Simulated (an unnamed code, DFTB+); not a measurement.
**Rhombohedral A7 Bi: properties by level of theory**

Reference values: lattice constant a 4.533 Å (measured, low temperature, zero-point motion not removed, hexagonal setting; as tabulated in Arnaud et al. (2016), arXiv:1602.08959); lattice parameter c 11.796 Å (measured, low temperature, zero-point motion not removed, hexagonal setting; as tabulated in Arnaud et al. (2016), arXiv:1602.08959).

```json
[
 {"level (code)": "GFN1-xTB as cut by DFTB+", "lattice constant a (Å)": "4.455", "c axis length (Å)": "11.973"},
 {"level (code)": "PBE+SOC (unnamed code)", "lattice constant a (Å)": "4.638", "c axis length (Å)": "12.349"},
 {"level (code)": "r²SCAN-D4 (unnamed code)", "lattice constant a (Å)": "[?]", "c axis length (Å)": "[?]"},
 {"level (code)": "Hartree–Fock (unnamed code)", "lattice constant a (Å)": "[?]", "c axis length (Å)": "22.722"}
]
```

Question: Fill in the missing entries.

Answer: 
- r²SCAN-D4 (unnamed code), lattice constant a (Å): 4.521
- r²SCAN-D4 (unnamed code), c axis length (Å): 12.187
- Hartree–Fock (unnamed code), lattice constant a (Å): 4.399

Differences from the reference values (errors of the level alone only where the reference is corrected to a static lattice):

```tsv
level	lattice constant a (%)	lattice parameter c (%)
GFN1-xTB as cut by DFTB+	-1.72	+1.50
PBE+SOC	+2.32	+4.69
r²SCAN-D4	-0.26	+3.31
Hartree–Fock	-2.96	+93
```

Nearest: lattice constant a, not ranked (one source); lattice parameter c, not ranked (one source). Values with a doubt, or to which a potential was fitted, aren't ranked.

Caveats: codes differ in how they cut the long-range tail of xTB's charge interaction in a crystal, so the value belongs to this code (GFN1-xTB as cut by DFTB+); for a layered or molecular solid the relaxed cell lies over 5 % above the published volume, where the minimum can be shallow (PBE+SOC, Hartree–Fock); under Hartree–Fock the bilayers move far apart and hardly bind, so that c is only roughly fixed; the cell comes from a level without a dispersion term, which matters for the spacing of layers, chains or molecules (PBE+SOC, Hartree–Fock); the method was fitted mainly to molecules (GFN1-xTB as cut by DFTB+). The unnamed code's density-functional and Hartree–Fock values are scalar-relativistic unless marked +SOC, with PAW data made under PBE.

Differences are worked out from the printed values.

Static lattice: no zero-point or thermal effects.
